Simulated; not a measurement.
In DFT-PBE with PAW potentials, Mo in the bcc (W type) structure (Im-3m) relaxes to a = 3.160 Å.

Electronic character: metallic (no gap).

An equation-of-state fit gives a bulk modulus of 260 GPa. The relaxed-ion elastic constants in GPa are C11 = 462, C12 = 159, C44 = 101. The elastic constants imply a Debye temperature near 454 K.

Measured, for comparison: a (Å) 3.141 [static lattice; 0 K; as given in Daniel Mejia-Rodriguez, S. B. Trickey, Physical review. B. (2018), arXiv:1807.09216] against 3.160; B₀ (GPa) 265 [static lattice; 0 K; as given in Vázquez-Parga, Fernández-Martínez, Viñes, J. Chem. Theory Comput. (2023), doi:10.1021/acs.jctc.3c00612] against 260; C11 (GPa) 478 [0 K or low temperature; 0 K; as given in X. Gong, A. Dal Corso, The Journal of Chemical Physics (2024), arXiv:2406.16634] against 462. The calculation is for a static lattice.

The PBE relaxation kept the symmetry of its start. The run is not spin-polarised. As this level gives no gap, shear constants depend on the k-mesh and smearing (Fermi–Dirac, 0.1 eV here). Spin–orbit coupling is left out wherever it is not named.

Potentials: the later of the program's two PAW sets.
